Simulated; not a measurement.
For rock-salt SrS, LDA (plane waves, PAW) gives:

| Property | Value |
|---|---|
| lattice constant a | 5.904 Å |
| bulk modulus | 58.4 GPa |
| cohesive energy | 5.14 eV/atom |
| band gap | 2.14 eV |

Q: What does r²SCAN (plane waves, PAW) give for the same quantities?

A: 
- lattice constant a: 6.043 Å (increases by 2.4 %)
- bulk modulus: 52.3 GPa (drops by 10 %)
- cohesive energy: 4.84 eV/atom (decreases by 0.30 eV/atom)
- band gap: 2.92 eV (increases by 0.78 eV)

For comparison: lattice constant a 6.024 Å (measured, temperature not stated, not corrected to a static lattice; as tabulated in Roshan et al. (2021), arXiv:2110.13857); cohesive energy 4.75 ± 0.03 eV/atom (derived here from tabulated measurements, copied from a table, unchecked, brought to a static lattice with a Debye model, atoms in their spin–orbit ground levels; inputs from the CRC Handbook).

Changes are worked out from the printed values.

Unless a cell is named, each level is at its own relaxed cell (LDA 25.72, r²SCAN 27.58 Å³/atom).

Spin–orbit coupling is included only where a level's name says +SOC; with heavier elements it mostly lowers gaps and can invert bands. Density-functional gaps are differences of (generalised) Kohn–Sham levels.

The program's density-functional and Hartree–Fock values are scalar-relativistic unless marked +SOC, with PAW data made under PBE.
